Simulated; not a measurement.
**Question.** MgCl₂ in space group R-3m (No. 166; Mg on 3a, Cl on 6c) is relaxed with PBE (plane waves, PAW). What lattice parameters of the conventional cell result?

**Answer.** a = 3.675 Å, c = 20.345 Å.

**Question.** Give the free coordinates with the occupied sites.

**Answer.** In one choice of origin and axes:

| atom | site | symmetry | x | y | z |
|---|---|---|---|---|---|
| Mg | 3a | -3m | 0.0000 | 0.0000 | 0.0000 |
| Cl | 6c | 3m | 0.0000 | 0.0000 | 0.2659 |

**Question.** Is it a metal or does it have a gap at this level?

**Answer.** A gap of 5.66 eV, indirect.

Measured, for comparison: gap (eV) 7.50 [temperature not stated; as given in Andrés Aguado, Andrés Ayuela, José M. López et al., Journal of the Physical Society of Japan (1999), arXiv:cond-mat/9901145] against 5.66. The calculation is for a static lattice.

The first step of the workflow began from a Materials Project structure, measured or hypothetical; the Crystallography Open Database files this formula in space group No. 166, but the cells were not matched. Its standing as an ambient phase is unchecked. The PBE relaxation kept the symmetry of its start; whether a distortion lowers the energy is not shown. The volume lies over 15 % above that of the usual cell of this phase: another minimum, or an error of the functional. A crystal of weakly bound layers computed without a dispersion correction: the cell and the soft elastic constants depend strongly on that.

Potentials: the later of the program's two PAW sets.
